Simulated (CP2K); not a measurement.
# C2H5N (N-methylmethanimine) at B3LYP/aug-cc-pVDZ, part 2 of 2

CP2K 2026.2.

## (3) The distorted shape

run.inp reads:

```
&GLOBAL
    PROJECT run
    RUN_TYPE ENERGY
    PRINT_LEVEL MEDIUM
&END GLOBAL

&FORCE_EVAL
    METHOD Quickstep
    &DFT
        BASIS_SET_FILE_NAME ./aug_cc_pvdz.basis
        POTENTIAL_FILE_NAME POTENTIAL
        CHARGE 0
        MULTIPLICITY 1
        ! Quickstep
        &QS
            METHOD GAPW
            EPS_DEFAULT 1.0E-10
        &END QS
        &MGRID
            CUTOFF 280
            REL_CUTOFF 50
            NGRIDS 4
        &END MGRID
        &POISSON
            PERIODIC NONE
            POISSON_SOLVER WAVELET
        &END POISSON
        ! self-consistent field
        &SCF
            SCF_GUESS ATOMIC
            EPS_SCF 1.0E-07
            MAX_SCF 100
            ADDED_MOS 10
            &DIAGONALIZATION
                ALGORITHM STANDARD
            &END DIAGONALIZATION
            &MIXING
                METHOD DIRECT_P_MIXING
                ALPHA 0.4
            &END MIXING
        &END SCF
        &XC
            &XC_FUNCTIONAL
                &HYB_GGA_XC_B3LYP
                &END HYB_GGA_XC_B3LYP
            &END XC_FUNCTIONAL
            &HF
                FRACTION 0.2
                &SCREENING
                    EPS_SCHWARZ 1.0E-10
                    SCREEN_ON_INITIAL_P F
                &END SCREENING
                &INTERACTION_POTENTIAL
                    POTENTIAL_TYPE COULOMB
                &END INTERACTION_POTENTIAL
                &MEMORY
                    MAX_MEMORY 1050
                &END MEMORY
            &END HF
        &END XC
        ! extra output
        &PRINT
            &MOMENTS
                PERIODIC F
                REFERENCE COM
                MAX_MOMENT 1
            &END MOMENTS
            &MO ON
                ENERGIES T
                OCCUPATION_NUMBERS T
                NDIGITS 6
                &EACH
                    QS_SCF 0
                &END EACH
                ADD_LAST NUMERIC
            &END MO
            &LOWDIN ON
            &END LOWDIN
            &HIRSHFELD OFF
            &END HIRSHFELD
        &END PRINT
    &END DFT
    ! structure
    &SUBSYS
        &CELL
            ABC [angstrom] 14.7 14.7 14.7
            PERIODIC NONE
        &END CELL
        &COORD
            C     -0.579027     0.787071    -0.881637
            N      0.577273     0.351871    -0.650737
            C      0.754973    -0.525529     0.475763
            H     -1.585200     0.492200    -0.173900
            H     -0.741327     1.452271    -1.729237
            H     -0.171627    -0.720729     1.035363
            H      1.167473    -1.475629     0.125663
            H      1.496373    -0.092129     1.152363
        &END COORD
        &TOPOLOGY
            &CENTER_COORDINATES
            &END CENTER_COORDINATES
        &END TOPOLOGY
        &KIND C
            BASIS_SET aug-cc-pVDZ
            POTENTIAL ALL
            LEBEDEV_GRID 194
            RADIAL_GRID 100
        &END KIND
        &KIND N
            BASIS_SET aug-cc-pVDZ
            POTENTIAL ALL
            LEBEDEV_GRID 194
            RADIAL_GRID 100
        &END KIND
        &KIND H
            BASIS_SET aug-cc-pVDZ
            POTENTIAL ALL
            LEBEDEV_GRID 194
            RADIAL_GRID 100
        &END KIND
    &END SUBSYS
&END FORCE_EVAL
```

The run is started by

```bash
$ OMP_NUM_THREADS=1 cp2k.psmp -i run.inp > run.out 2>&1
```

What it wrote:

```text
CP2K| version string:                                       CP2K version 2026.2
 CP2K| Input file name                                                   run.inp

 GLOBAL| Basis set file name                                 ./aug_cc_pvdz.basis
 GLOBAL| Potential file name                                           POTENTIAL
 GLOBAL| Coordinate file name                                      __STD_INPUT__
 GLOBAL| Method name                                                        CP2K
 GLOBAL| Project name                                                        run
 GLOBAL| Run type                                                         ENERGY
 GLOBAL| FFT library                                                       FFTW3
 GLOBAL| Diagonalization library                                       ScaLAPACK
 GLOBAL| Global print level                                               MEDIUM
 GLOBAL| Total number of message passing processes                             1
 GLOBAL| Number of threads for this process                                    1
 GLOBAL| CPU model name                          Intel(R) Xeon(R) Platinum 8488C

 CELL| Volume [angstrom^3]:                                          3176.523000
 CELL| Vector a [angstrom]:      14.700     0.000     0.000   |a| =    14.700000
 CELL| Vector b [angstrom]:       0.000    14.700     0.000   |b| =    14.700000
 CELL| Vector c [angstrom]:       0.000     0.000    14.700   |c| =    14.700000
 CELL| Angle (b,c), alpha [degree]:                                    90.000000
 CELL| Angle (a,c), beta  [degree]:                                    90.000000
 CELL| Angle (a,b), gamma [degree]:                                    90.000000
 CELL| Numerically orthorhombic:                                             YES
 CELL| Periodicity                                                          NONE

 GENERATE|  Preliminary Number of Bonds generated:                             0
 GENERATE|  Achieved consistency in connectivity generation.

 DFT| Spin restricted Kohn-Sham (RKS) calculation                            RKS
 DFT| Multiplicity                                                             1
 DFT| Number of spin states                                                    1
 DFT| Charge                                                                   0
 DFT| Self-interaction correction (SIC)                                       NO
 DFT| Cutoffs: density                                              1.000000E-10
 DFT|          gradient                                             1.000000E-10
 DFT|          tau                                                  1.000000E-10
 DFT|          cutoff_smoothing_range                               0.000000E+00
 DFT| XC density smoothing                                                  NONE
 DFT| XC derivatives                                                          PW

 FUNCTIONAL| HYB_GGA_XC_B3LYP:
 FUNCTIONAL| {scale=1.000, spin-unpolarized}

 QS| Method:                                                                GAPW
 QS| Density plane wave grid type                        NON-SPHERICAL FULLSPACE
 QS| Number of grid levels:                                                    4
 QS| Density cutoff [a.u.]:                                                140.0
 QS| Multi grid cutoff [a.u.]: 1) grid level                               140.0
 QS|                           2) grid level                                46.7
 QS|                           3) grid level                                15.6
 QS|                           4) grid level                                 5.2
 QS| Grid level progression factor:                                          3.0
 QS| Relative density cutoff [a.u.]:                                        25.0
 QS| Interaction thresholds: eps_pgf_orb:                                1.0E-05
 QS|                         eps_filter_matrix:                          0.0E+00
 QS|                         eps_core_charge:                            1.0E-12
 QS|                         eps_rho_gspace:                             1.0E-10
 QS|                         eps_rho_rspace:                             1.0E-10
 QS|                         eps_gvg_rspace:                             1.0E-05
 QS|                         eps_ppl:                                    1.0E-02
 QS|                         eps_ppnl:                                   1.0E-07
 QS| GAPW|      One center basis from orbital basis primitives
 QS| GAPW|                   eps_fit:                                    1.0E-04
 QS| GAPW|                   eps_iso:                                    1.0E-12
 QS| GAPW|                   eps_svd:                                    1.0E-08
 QS| GAPW|                   eps_cpc:                                    1.0E-10
 QS| GAPW|   atom-r-grid: quadrature:                                     GC_LOG
 QS| GAPW|      atom-s-grid:  max l :                                          4
 QS| GAPW|      max_l_rho0 :                                                   2

 ATOMIC KIND INFORMATION

  1. Atomic kind: C                                     Number of atoms:       2

     Orbital Basis Set                                               aug-cc-pVDZ

       Number of orbital shell sets:                                           6
       Number of orbital shells:                                               9
       Number of primitive Cartesian functions:                               17
[... 180 lines left out ...]
  Step     Update method      Time    Convergence         Total energy    Change
[... 2 lines left out ...]
     1 P_Mix/Diag. 0.40E+00   12.3     0.92391459      -134.3916707994 -1.34E+02
     2 P_Mix/Diag. 0.40E+00    6.2     0.57104352      -134.1728437239  2.19E-01
     3 P_Mix/Diag. 0.40E+00    5.4     0.38688249      -134.0661980156  1.07E-01
     4 P_Mix/Diag. 0.40E+00    5.3     0.24782293      -134.0127777626  5.34E-02
     5 P_Mix/Diag. 0.40E+00    5.4     0.15332863      -133.9846766503  2.81E-02
     6 P_Mix/Diag. 0.40E+00    5.5     0.09508358      -133.9692837080  1.54E-02
     7 DIIS/Diag.  0.86E-03    5.5     0.06098117      -133.9605920045  8.69E-03
     8 DIIS/Diag.  0.29E-03    5.5     0.00137257      -133.9483521095  1.22E-02
     9 DIIS/Diag.  0.23E-03    5.5     0.00061428      -133.9483522805 -1.71E-07
    10 DIIS/Diag.  0.61E-04    8.5     0.00016478      -133.9483523804 -9.99E-08
    11 DIIS/Diag.  0.55E-04    9.9     0.00005187      -133.9483523842 -3.76E-09
    12 DIIS/Diag.  0.39E-05    9.6     0.00000754      -133.9483523864 -2.25E-09
    13 DIIS/Diag.  0.23E-05    6.0     0.00000218      -133.9483523865 -3.12E-11
    14 DIIS/Diag.  0.31E-06    5.4     0.00000036      -133.9483523865 -6.82E-12
    15 DIIS/Diag.  0.82E-07    5.4     0.00000021      -133.9483523865 -2.84E-14
    16 DIIS/Diag.  0.14E-06    5.3     0.00000013      -133.9483523865 -5.68E-14
    17 DIIS/Diag.  0.11E-07    5.4     4.0792E-09      -133.9483523865  2.27E-13

  *** SCF run converged in    17 steps ***

  Electronic density on regular grids:        -18.3688609230        5.6311390770
  Core density on regular grids:               24.0000000000        0.0000000000
  Hard and soft densities (Lebedev):         -117.2738311757     -111.6426919777
  Total Rho_soft + Rho1_hard - Rho1_soft      -24.0000001211
  Total charge density (r-space):              -0.0000001211
  Total Rho_soft + Rho0_soft (g-space):        -0.0000001825

  Overlap energy of the core charge distribution:               0.00000602268094
  Self energy of the core charge distribution:               -113.07743977563398
  Core Hamiltonian energy:                                    -19.62224883745972
  Hartree energy:                                              43.00104493596739
  Exchange-correlation energy:                                 -6.54920503624236
  Hartree-Fock Exchange energy:                                -3.72738999261345

  GAPW| Exc from hard and soft atomic rho1:                    -9.26203014622691
  GAPW| local Eh = 1 center integrals:                        -24.71108955694633

  Total energy:                                              -133.94835238647440

 MO| EIGENVALUES AND OCCUPATION NUMBERS
 MO|
 MO|  Index      Eigenvalue [a.u.]        Eigenvalue [eV]             Occupation
 MO|      1             -14.343226            -390.299028               2.000000
 MO|      2             -10.242054            -278.700475               2.000000
 MO|      3             -10.210775            -277.849326               2.000000
[... 18 lines of this table left out ...]
 MO|     22               0.094928               2.583114               0.000000
 MO| Sum:                                                              24.000000
 MO| E(Fermi):           -0.265901 a.u.         -7.235540 eV
 MO| Band gap:            0.238930 a.u.          6.501611 eV

 !-----------------------------------------------------------------------------!
                     Mulliken Population Analysis

 #  Atom  Element  Kind  Atomic population                           Net charge
       1     C        1          5.583069                              0.416931
       2     N        2          7.181788                             -0.181788
       3     C        1          4.915282                              1.084718
[... 4 lines of this table left out ...]
       8     H        3          1.290523                             -0.290523
 # Total charge                             24.000000                 -0.000000

 !-----------------------------------------------------------------------------!

 LOWDIN POPULATION ANALYSIS

 #  Atom  Element  Kind  Atomic population                           Net charge
       1     C        1          6.029761                             -0.029761
       2     N        2          7.247968                             -0.247968
       3     C        1          6.208878                             -0.208878
[... 4 lines of this table left out ...]
       8     H        3          0.898571                              0.101429
 # Total charge                             24.000000                 -0.000000

 ELECTRIC/MAGNETIC MOMENTS
  Reference Point [Bohr]             14.42825212     14.25043116     13.83886719
  Charges
    Electronic=    -24.00000000    Core=    24.00000000    Total=     0.00000000
  Dipoles are based on the traditional operator.
  Dipole moment [Debye]
    X= -0.1012431E+01 Y= -0.3207461E+00 Z=  0.7396652E+00  Total=      1.2942175

 ENERGY| Total FORCE_EVAL ( QS ) energy [hartree]           -133.948352386474397

 MEMORY| Estimated peak process memory [MiB]                                1355

 -------------------------------------------------------------------------------
 ----                             MULTIGRID INFO                            ----
 -------------------------------------------------------------------------------
 count for grid        1:          27654          cutoff [a.u.]          140.00
 count for grid        2:           3485          cutoff [a.u.]           46.67
 count for grid        3:           2229          cutoff [a.u.]           15.56
 count for grid        4:            685          cutoff [a.u.]            5.19
 total gridlevel count  :          34053

 -------------------------------------------------------------------------------
 -                                                                             -
 -                                T I M I N G                                  -
 -                                                                             -
 -------------------------------------------------------------------------------
 SUBROUTINE                       CALLS  ASD         SELF TIME        TOTAL TIME
                                MAXIMUM       AVERAGE  MAXIMUM  AVERAGE  MAXIMUM
 CP2K                                 1  1.0    0.161    0.161  114.038  114.038
 qs_energies                          1  2.0    0.000    0.000  113.011  113.011
 scf_env_do_scf                       1  3.0    0.000    0.000  112.511  112.511
 scf_env_do_scf_inner_loop           17  4.0    0.002    0.002  112.511  112.511
 qs_ks_update_qs_env                 17  5.0    0.000    0.000  104.614  104.614
 rebuild_ks_matrix                   17  6.0    0.000    0.000  104.612  104.612
 qs_ks_build_kohn_sham_matrix        17  7.0    0.006    0.006  104.612  104.612
 qs_vxc_create                       17  8.0    0.001    0.001   55.091   55.091
 xc_vxc_pw_create                    17  9.0    0.467    0.467   55.090   55.090
 xc_rho_set_and_dset_create          17 10.0    0.463    0.463   41.167   41.167
 fft_wrap_pw1pw2                    345 10.1    0.012    0.012   38.953   38.953
 fft_wrap_pw1pw2_140                240 11.4    6.102    6.102   37.859   37.859
 xc_functional_eval                 289 10.1    0.003    0.003   34.898   34.898
 libxc_lda_eval                     289 11.1   34.887   34.887   34.894   34.894
 pw_poisson_solve                    17  8.0    1.696    1.696   19.805   19.805
 -------------------------------------------------------------------------------

 -------------------------------------------------------------------------------
```

It took 1.9 min on 1 thread of Intel Xeon Platinum 8488C (Sapphire Rapids), shared host; peak memory 1.4 GiB.

## (4) Summary of results

What follows sums up all 2 parts.

At B3LYP/aug-cc-pVDZ:

| quantity | value |
| --- | --- |
| first shape: total energy | -133.95878 Eh |
| first shape: dipole moment | 1.51 D |
| first shape: HOMO energy | -7.16 eV |
| first shape: LUMO energy | -0.71 eV |
| first shape: HOMO–LUMO gap | 6.44 eV |
| distorted shape: total energy | -133.94835 Eh |
| distorted shape: dipole moment | 1.29 D |
| distorted shape: HOMO energy | -7.24 eV |
| distorted shape: LUMO energy | -0.73 eV |
| distorted shape: HOMO–LUMO gap | 6.50 eV |
| energy change with the C1–H4 bond stretched from 1.100 to 1.265 Å | 0.284 eV |

In words: With the C1–H4 bond stretched from 1.100 to 1.265 Å the energy rises by 0.28 eV (6.5 kcal/mol). The first shape isn't relaxed at this level, so the change isn't measured from a minimum. Experiment gives 1.53 D for the dipole moment (NIST CCCBDB), so the computed value is 0.02 D (1.3 %) too low.
